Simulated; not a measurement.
# Si₂F (doublet): one geometry, many settings

What do other methods and options give for Si₂F (doublet) at this geometry, and how long do they take?

Method: the settings change from run to run; program: unnamed code, Gaussian basis.

31 further runs of the same task are left out: 10 for a known fault of the program, 10 that didn't finish, 11 set aside as unsound or not needed.

### 1 The system

The geometry is a PBE0/def2-TZVP stationary point (not a proven minimum) of the parent state, kept for this charge and spin.

3 atoms, charge 0, spin multiplicity 2.

Atoms are counted from 1 here; the program's logs count them from 0.

Bond lengths: F1–Si2 1.608 Å, Si2–Si3 2.332 Å. Angles: F1–Si2–Si3 112.2°.

### 2 CISD/6-31G*

File in.yaml:

```yaml
crystal:
  periodic: [false, false, false]
  atoms:
    - {symbol: F, position_ang: [0.000000, -0.606197, 1.621189]}
    - {symbol: Si, position_ang: [0.000000, 0.594494, 0.550881]}
    - {symbol: Si, position_ang: [0.000000, -0.184433, -1.647532]}
basis:
  gaussian: {orbitals: "6-31G*"}
magnetization: {spin_polarized: false, initial_magnetization: 1}
correlation: {active_space: {ras: {orbitals: [7, 1, 34], electrons: 15, max_holes: 2, max_particles: 2}, fixed_orbitals: true}}
output: {forces: true}
```

Run with:

```
dft run in.yaml --threads 1 --pin off --events-out ev --progress --plain --max-ram 2393MiB
```

The program printed:

```text
Functional definition: HF
  name "HF"
  cite "Fock, Z. Phys. 61, 126 (1930) doi:10.1007/BF01340294"
  parent pbe
  exchange = exact_x
  correlation = 0
457 factors; integrals over basis functions are off by at most 8.3e-4 eV
mean field evaluation 1: about -18425.4892 eV, gradient 2.4e1 eV
mean field evaluation 2: about -18425.5217 eV, gradient 2.4e1 eV
mean field evaluation 4: about -18426.9007 eV, gradient 1.7e0 eV
mean field evaluation 8: about -18426.9786 eV, gradient 6.2e-1 eV
mean field evaluation 16: about -18427.0241 eV, gradient 8.6e-4 eV
mean field evaluation 32: about -18427.5177 eV, gradient 4.5e-3 eV
mean field evaluation 64: about -18427.0241 eV, gradient 6.4e-4 eV
mean field evaluation 96: about -18427.4507 eV, gradient 1.9e0 eV
mean field evaluation 128: about -18425.4646 eV, gradient 5.0e0 eV
mean field evaluation 160: about -18427.0468 eV, gradient 7.1e-1 eV
mean field evaluation 192: about -18427.0189 eV, gradient 1.7e-1 eV
mean field -18427.51768556 eV, -677.1987843242 hartree, gradient 2.0e-6 eV, S^2 0.750000; 14 other end points of the search recorded, 0 dependent functions left out
reference -18427.51768556 eV, -677.1987843242 hartree; 19, 18 occupied and 34, 35 virtual orbitals, 457 factors
state -18435.54773910 eV, -677.4938833490 hartree
the calculation of the forces begins
Total energy: -18435.54773910 eV, -677.4938833490 hartree
Atom 0 at     0.000000    -0.606197     1.621189 Å, force     0.000000    -0.469972     0.398181 eV/Å
Atom 1 at     0.000000     0.594494     0.550881 Å, force    -0.000000     0.528090    -0.266148 eV/Å
Atom 2 at     0.000000    -0.184433    -1.647532 Å, force     0.000000    -0.058118    -0.132033 eV/Å
Dipole moment:    -0.000000    -0.067861    -0.093532 e Å
```

Wall time 32 s (1 thread of AMD EPYC, shared host).

From the report: 77,802 determinants.

### 3 BCCD/cc-pVDZ

File in.yaml:

```yaml
crystal:
  periodic: [false, false, false]
  atoms:
    - {symbol: F, position_ang: [0.000000, -0.606197, 1.621189]}
    - {symbol: Si, position_ang: [0.000000, 0.594494, 0.550881]}
    - {symbol: Si, position_ang: [0.000000, -0.184433, -1.647532]}
basis:
  gaussian: {orbitals: cc-pVDZ}
magnetization: {spin_polarized: true, initial_magnetization: 1}
hamiltonian: {xc: {name: B3LYP}}
correlation: {method: bccd, electrons: valence}
```

The command is unchanged.

The program printed, shortened:

```text
Functional definition: B3LYP
  name "B3LYP"
  cite "Stephens, Devlin, Chabalowski & Frisch, J. Phys. Chem. 98, 11623 (1994) doi:10.1021/j100096a001"
  cite "Becke, Phys. Rev. A 38, 3098 (1988) doi:10.1103/PhysRevA.38.3098"
  cite "Lee, Yang & Parr, Phys. Rev. B 37, 785 (1988) doi:10.1103/PhysRevB.37.785"
  cite "Vosko, Wilk & Nusair, Can. J. Phys. 58, 1200 (1980) doi:10.1139/p80-159"
[...]
499 factors; integrals over basis functions are off by at most 8.0e-4 eV
[...]
mean field -18470.71526738 eV, -678.7862661758 hartree, gradient 2.4e-6 eV, S^2 1.376653; 19 other end points of the search recorded, 0 dependent functions left out
11 core orbitals not correlated: weight in the atoms' cores, before any rotation towards them, 1.000 or more for the frozen orbitals, at most 0.000 for the correlated occupied ones
reference -18428.26085986 eV, -677.2260954760 hartree; 8, 7 occupied and 31, 32 virtual orbitals, 499 factors
second order -9.09708775 eV of doubles, -0.37612962 eV of singles
cycle   1  -9.38047378 eV  change    8.1e-2 eV  update   1.1e-1
[...]
cycle  18  -9.82994290 eV  change    1.3e-5 eV  update   1.7e-5
Total energy: -18438.09080276 eV, -677.5873392144 hartree
```

It took 39 s on 1 thread of AMD EPYC, shared host.

From the report: ⟨S²⟩ of the determinant 1.377 (pure doublet: 0.75); correlation -9.8299 eV; largest double amplitude 0.06. The determinant is far from a pure spin state, so its energy mixes those of several spin states (harmless only where they are near-degenerate, as at dissociation).

### 4 CISD/cc-pVDZ

File in.yaml:

```yaml
crystal:
  periodic: [false, false, false]
  atoms:
    - {symbol: F, position_ang: [0.000000, -0.606197, 1.621189]}
    - {symbol: Si, position_ang: [0.000000, 0.594494, 0.550881]}
    - {symbol: Si, position_ang: [0.000000, -0.184433, -1.647532]}
basis:
  gaussian: {orbitals: cc-pVDZ}
magnetization: {spin_polarized: false, initial_magnetization: 1}
correlation: {active_space: {ras: {orbitals: [7, 1, 31], electrons: 15, max_holes: 2, max_particles: 2}, fixed_orbitals: true}}
accuracy: high
output: {forces: true}
```

Launched as before.

The program printed, shortened:

```text
Functional definition: HF
  name "HF"
  cite "Fock, Z. Phys. 61, 126 (1930) doi:10.1007/BF01340294"
  parent pbe
[...]
1006 factors; integrals over basis functions are off by at most 2.8e-9 eV
[...]
mean field -18428.42598988 eV, -677.2321638924 hartree, gradient 2.9e-8 eV, S^2 0.750000; 14 other end points of the search recorded, 0 dependent functions left out
reference -18428.42598988 eV, -677.2321638924 hartree; 19, 18 occupied and 31, 32 virtual orbitals, 1006 factors
state -18437.04957880 eV, -677.5490749400 hartree
[...]
Total energy: -18437.04957880 eV, -677.5490749400 hartree
Atom 0 at     0.000000    -0.606197     1.621189 Å, force    -0.000000    -1.420288     1.297353 eV/Å
Atom 1 at     0.000000     0.594494     0.550881 Å, force    -0.000000     1.525727    -0.951526 eV/Å
Atom 2 at     0.000000    -0.184433    -1.647532 Å, force     0.000000    -0.105439    -0.345828 eV/Å
Dipole moment:    -0.000000    -0.025882    -0.151502 e Å
```

Run time: 33 s. Hardware: 1 thread of AMD EPYC, shared host.

From the report: 63,711 determinants.

### 5 CASSCF(5,6)/cc-pVDZ

File in.yaml:

```yaml
crystal:
  periodic: [false, false, false]
  atoms:
    - {symbol: F, position_ang: [0.000000, -0.606197, 1.621189]}
    - {symbol: Si, position_ang: [0.000000, 0.594494, 0.550881]}
    - {symbol: Si, position_ang: [0.000000, -0.184433, -1.647532]}
basis:
  gaussian: {orbitals: cc-pVDZ, point_charges: [{charge: -0.50, position_ang: [2.771, -0.043, -0.168]}]}
magnetization: {spin_polarized: false, initial_magnetization: 1}
correlation: {active_space: {window: {electrons: 5, orbitals: 6}}}
```

Same command.

The program printed, shortened:

```text
Functional definition: HF
  name "HF"
  cite "Fock, Z. Phys. 61, 126 (1930) doi:10.1007/BF01340294"
  parent pbe
[...]
499 factors; integrals over basis functions are off by at most 8.0e-4 eV
[...]
mean field -18428.80320130 eV, -677.2460261564 hartree, gradient 2.8e-6 eV, S^2 0.750000; 9 other end points of the search recorded, 0 dependent functions left out
reference -18428.80320130 eV, -677.2460261564 hartree; 19, 18 occupied and 31, 32 virtual orbitals, 499 factors
state -18430.01464253 eV, -677.2905458004 hartree
[...]
Total energy: -18430.01464253 eV, -677.2905458004 hartree
```

It took 14 s on 1 thread of AMD EPYC, shared host.

From the report: 300 determinants; active occupations 1.93, 1.91, 1.00, 0.07, 0.06, 0.03.

### 6 CCSDT on UHF/STO-3G

File in.yaml:

```yaml
crystal:
  periodic: [false, false, false]
  atoms:
    - {symbol: F, position_ang: [0.000000, -0.606197, 1.621189]}
    - {symbol: Si, position_ang: [0.000000, 0.594494, 0.550881]}
    - {symbol: Si, position_ang: [0.000000, -0.184433, -1.647532]}
basis:
  gaussian: {orbitals: STO-3G}
magnetization: {spin_polarized: true, initial_magnetization: 1}
correlation: {method: ccsdt, electrons: outside_noble_gas}
```

Same command.

The program printed, shortened:

```text
Functional definition: HF
  name "HF"
  cite "Fock, Z. Phys. 61, 126 (1930) doi:10.1007/BF01340294"
  parent pbe
[...]
394 factors; integrals over basis functions are off by at most 4.1e-8 eV
[...]
mean field -18207.05304850 eV, -669.0968583486 hartree, gradient 2.6e-6 eV, S^2 1.406273; 36 other end points of the search recorded, 0 dependent functions left out
determinant -18207.05304850 eV, -669.0968583486 hartree, with singles and doubles -18209.26406326 eV, -669.1781116423 hartree
determinant -18206.96456712 eV, -669.0936067179 hartree, with singles and doubles -18209.38734156 eV, -669.1826420364 hartree
determinant -18206.79767592 eV, -669.0874735794 hartree, with singles and doubles -18208.90606469 eV, -669.1649554375 hartree
determinant -18206.65762452 eV, -669.0823267852 hartree, with singles and doubles -18208.99474875 eV, -669.1682145167 hartree
[...]
determinant -18206.47486804 eV, -669.0756106086 hartree, with singles and doubles -18209.35017139 eV, -669.1812760577 hartree
determinant -18206.40875060 eV, -669.0731808376 hartree, with singles and doubles -18209.13856838 eV, -669.1734997905 hartree
determinant -18205.92511672 eV, -669.0554076201 hartree, with singles and doubles -18209.41595367 eV, -669.1836935118 hartree
determinant -18205.64917954 eV, -669.0452671158 hartree, with singles and doubles -18209.08345714 eV, -669.1714744898 hartree
[...]
11 core orbitals not correlated: weight in the atoms' cores, before any rotation towards them, 1.000 or more for the frozen orbitals, at most 0.000 for the correlated occupied ones
reference -18206.96456712 eV, -669.0936067179 hartree; 8, 7 occupied and 4, 5 virtual orbitals, 394 factors
second order -1.72113545 eV of doubles, -0.00000000 eV of singles
cycle   1  -1.99211125 eV  change   -2.7e-1 eV  update   1.1e-1
[...]
cycle  62  -2.67188707 eV  change   -7.0e-7 eV  update   1.8e-6
Total energy: -18209.63645419 eV, -669.1917967566 hartree
```

It took 22 s on 1 thread of AMD EPYC, shared host.

From the report: ⟨S²⟩ of the determinant 0.948 (pure doublet: 0.75); correlation -2.6719 eV; T1 0.065; largest double amplitude 0.13.

### 7 CASCI(5,5)/STO-3G

Edit in.yaml of step 6 so:

```diff
@@ -8,3 +8,4 @@
   gaussian: {orbitals: STO-3G}
-magnetization: {spin_polarized: true, initial_magnetization: 1}
-correlation: {method: ccsdt, electrons: outside_noble_gas}
+magnetization: {spin_polarized: false, initial_magnetization: 1}
+correlation: {active_space: {window: {electrons: 5, orbitals: 5}, fixed_orbitals: true}}
+accuracy: high
```

Launched as before.

The program printed:

```text
Functional definition: HF
  name "HF"
  cite "Fock, Z. Phys. 61, 126 (1930) doi:10.1007/BF01340294"
  parent pbe
  exchange = exact_x
  correlation = 0
409 factors; integrals over basis functions are off by at most 2.0e-8 eV
mean field evaluation 1: about -18204.9903 eV, gradient 1.5e1 eV
mean field evaluation 2: about -18205.0368 eV, gradient 1.5e1 eV
mean field evaluation 4: about -18206.8061 eV, gradient 1.8e0 eV
mean field evaluation 8: about -18206.9176 eV, gradient 1.3e-3 eV
mean field evaluation 16: about -18204.1743 eV, gradient 2.9e0 eV
mean field evaluation 32: about -18206.9160 eV, gradient 1.1e-1 eV
mean field evaluation 64: about -18206.6901 eV, gradient 8.7e-1 eV
mean field evaluation 96: about -18205.4526 eV, gradient 2.5e0 eV
mean field -18206.91624246 eV, -669.0918308193 hartree, gradient 6.0e-8 eV, S^2 0.750000; 12 other end points of the search recorded, 0 dependent functions left out
reference -18206.91624246 eV, -669.0918308193 hartree; 19, 18 occupied and 4, 5 virtual orbitals, 409 factors
state -18207.33224152 eV, -669.1071185027 hartree
Total energy: -18207.33224152 eV, -669.1071185027 hartree
```

Run time: 1.9 s. Hardware: 1 thread of AMD EPYC, shared host.

From the report: 48 determinants; active occupations 1.98, 1.89, 0.94, 0.10, 0.09.

### 8 CCSD(T) on ROHF/6-31++G**

File in.yaml:

```yaml
crystal:
  periodic: [false, false, false]
  atoms:
    - {symbol: F, position_ang: [0.000000, -0.606197, 1.621189]}
    - {symbol: Si, position_ang: [0.000000, 0.594494, 0.550881]}
    - {symbol: Si, position_ang: [0.000000, -0.184433, -1.647532]}
basis:
  gaussian: {orbitals: "6-31++G**", fitting: {mean_field: def2-universal-jkfit}}
magnetization: {spin_polarized: false, initial_magnetization: 1}
correlation: {method: ccsd_t, electrons: valence}
output: {forces: true}
```

The command is unchanged.

The program printed, shortened:

```text
Functional definition: HF
  name "HF"
  cite "Fock, Z. Phys. 61, 126 (1930) doi:10.1007/BF01340294"
  parent pbe
[...]
333 factors; integrals over basis functions are off by at most 3.8e-2 eV
[...]
mean field -18427.76730049 eV, -677.2079575035 hartree, gradient 2.4e-6 eV, S^2 0.750000; 17 other end points of the search recorded, 0 dependent functions left out
[...]
determinant -18427.76730049 eV, -677.2079575035 hartree, with singles and doubles -18436.98098897 eV, -677.5465543101 hartree
determinant -18427.28237981 eV, -677.1901369974 hartree, with singles and doubles -18436.85387540 eV, -677.5418829726 hartree
determinant -18427.18803999 eV, -677.1866700730 hartree, with singles and doubles -18436.32813411 eV, -677.5225623366 hartree
determinant -18425.63131268 eV, -677.1294613994 hartree, with singles and doubles -18435.06508557 eV, -677.4761461586 hartree
[...]
unrestricted determinant -18428.24257708 eV, -677.2254235964 hartree, S^2 1.7530
11 core orbitals not correlated: weight in the atoms' cores, before any rotation towards them, 1.000 or more for the frozen orbitals, at most 0.000 for the correlated occupied ones
reference -18427.76730049 eV, -677.2079575035 hartree; 8, 7 occupied and 46, 47 virtual orbitals, 333 factors
second order -8.33877784 eV of doubles, -0.03915365 eV of singles
cycle   1  -9.24526778 eV  change   -9.9e-7 eV  update   4.4e-6
[...]
cycle   9  -9.24528164 eV  change   -5.2e-7 eV  update   2.2e-7
perturbative correction -0.30702385 eV, -0.0112829184 hartree
[...]
Total energy: -18437.31960598 eV, -677.5589982556 hartree
Atom 0 at     0.000000    -0.606197     1.621189 Å, force     0.000000    -0.914380     0.999306 eV/Å
Atom 1 at     0.000000     0.594494     0.550881 Å, force    -0.000000     0.817415    -0.989011 eV/Å
Atom 2 at     0.000000    -0.184433    -1.647532 Å, force     0.000000     0.096965    -0.010295 eV/Å
Dipole moment:    -0.000000    -0.030963    -0.100918 e Å
```

Run time: 93 s. Hardware: 1 thread of AMD EPYC, shared host; peak memory 0.29 GiB.

From the report: correlation -9.5523 eV; T1 0.065; largest double amplitude 0.08.

### 9 NEVPT2(5,5)/cc-pVDZ

File in.yaml:

```yaml
crystal:
  periodic: [false, false, false]
  atoms:
    - {symbol: F, position_ang: [0.000000, -0.606197, 1.621189]}
    - {symbol: Si, position_ang: [0.000000, 0.594494, 0.550881]}
    - {symbol: Si, position_ang: [0.000000, -0.184433, -1.647532]}
basis:
  gaussian: {orbitals: cc-pVDZ}
magnetization: {spin_polarized: false, initial_magnetization: 1}
correlation: {method: sc_nevpt2, electrons: outside_noble_gas, active_space: {window: {electrons: 5, orbitals: 5}, states: [{multiplicity: 2, weights: [1, 1]}]}}
output: {forces: true}
```

Same command.

The program printed, shortened:

```text
Functional definition: HF
  name "HF"
  cite "Fock, Z. Phys. 61, 126 (1930) doi:10.1007/BF01340294"
  parent pbe
[...]
913 factors; integrals over basis functions are off by at most 1.2e-7 eV
[...]
mean field -18428.42598983 eV, -677.2321638904 hartree, gradient 2.4e-6 eV, S^2 0.750000; 14 other end points of the search recorded, 0 dependent functions left out
reference -18428.42598983 eV, -677.2321638904 hartree; 19, 18 occupied and 31, 32 virtual orbitals, 913 factors
state -18429.21441505 eV, -677.2611379830 hartree
state -18429.11594068 eV, -677.2575191166 hartree
state -18429.21441505 eV, -677.2611379830 hartree; corrected -18437.54244094 eV, -677.5671872896 hartree
state -18429.11594068 eV, -677.2575191166 hartree; corrected -18437.55996079 eV, -677.5678311320 hartree
[...]
Total energy: -18437.55120087 eV, -677.5675092108 hartree
Atom 0 at     0.000000    -0.606197     1.621189 Å, force    -0.000000    -1.206800     1.632118 eV/Å
Atom 1 at     0.000000     0.594494     0.550881 Å, force     0.000000     0.804838    -1.908982 eV/Å
Atom 2 at     0.000000    -0.184433    -1.647532 Å, force    -0.000000     0.401962     0.276865 eV/Å
Dipole moment:    -0.000000     0.078276    -0.108347 e Å
```

Run time: 21 s. Hardware: 1 thread of AMD EPYC, shared host.

From the report: 52 determinants; active occupations (of the averaged states) 1.94, 1.45, 1.43, 0.10, 0.09.

### 10 CCSD on UHF/def2-SVP

File in.yaml:

```yaml
crystal:
  periodic: [false, false, false]
  atoms:
    - {symbol: F, position_ang: [0.000000, -0.606197, 1.621189]}
    - {symbol: Si, position_ang: [0.000000, 0.594494, 0.550881]}
    - {symbol: Si, position_ang: [0.000000, -0.184433, -1.647532]}
basis:
  gaussian: {orbitals: def2-SVP}
magnetization: {spin_polarized: true, initial_magnetization: 1}
correlation: {method: ccsd, electrons: valence}
scf: {lower_state_search: off}
```

The command is unchanged.

The program printed, shortened:

```text
Functional definition: HF
  name "HF"
  cite "Fock, Z. Phys. 61, 126 (1930) doi:10.1007/BF01340294"
  parent pbe
[...]
460 factors; integrals over basis functions are off by at most 1.0e-3 eV
[...]
mean field -18421.04391797 eV, -676.9608777533 hartree, gradient 1.9e-6 eV, S^2 1.544628; 0 other end points of the search recorded, 0 dependent functions left out
11 core orbitals not correlated: weight in the atoms' cores, before any rotation towards them, 1.000 or more for the frozen orbitals, at most 0.000 for the correlated occupied ones
reference -18421.04391797 eV, -676.9608777533 hartree; 8, 7 occupied and 31, 32 virtual orbitals, 460 factors
second order -8.20714690 eV of doubles, -0.00000000 eV of singles
cycle   1  -8.61040817 eV  change   -4.0e-1 eV  update   1.1e-1
[...]
cycle  17  -9.42558560 eV  change    6.2e-7 eV  update   1.6e-5
Total energy: -18430.46950357 eV, -677.3072616353 hartree
Checks for a lower state left out: stability, starts, cluster_reference, orbital_swaps, neighbouring_geometries, increment
```

Run time: 2.3 s. Hardware: 1 thread of AMD EPYC, shared host.

From the report: ⟨S²⟩ of the determinant 1.545 (pure doublet: 0.75); correlation -9.4256 eV; T1 0.080; largest double amplitude 0.19. The determinant is far from a pure spin state, so its energy mixes those of several spin states (harmless only where they are near-degenerate, as at dissociation).

### 11 The runs in one table

```csv
level,correlated,functions,energy (eV),time
CISD/6-31G*,outside noble gas,53,-18435.5477,32 s
BCCD/cc-pVDZ (on B3LYP orbitals),valence,50,-18438.0908,39 s
CISD/cc-pVDZ,valence,50,-18437.0496,33 s
"CASSCF(5,6)/cc-pVDZ (beside a point charge)",,50,-18430.0146,14 s
CCSDT on UHF/STO-3G,outside noble gas,23,-18209.6365,22 s
"CASCI(5,5)/STO-3G",,23,-18207.3322,1.9 s
CCSD(T) on ROHF/6-31++G**,valence,65,-18437.3196,93 s
"NEVPT2(5,5)/cc-pVDZ (mean of several states)",outside noble gas,50,-18437.5512,21 s
CCSD on UHF/def2-SVP,valence,50,-18430.4695,2.3 s
```

### 12 Summary of results

| quantity | value |
| --- | --- |
| runs | 9 |
| quickest | CASCI(5,5)/STO-3G, 1.9 s |
| slowest | CCSD(T) on ROHF/6-31++G**, 93 s |

Total energies in different bases, with other cores or another treatment of relativity can't be set against each other. CCSD(T) on ROHF/6-31++G** took 49 times as long as CASCI(5,5)/STO-3G; the jobs differ in more than the method.
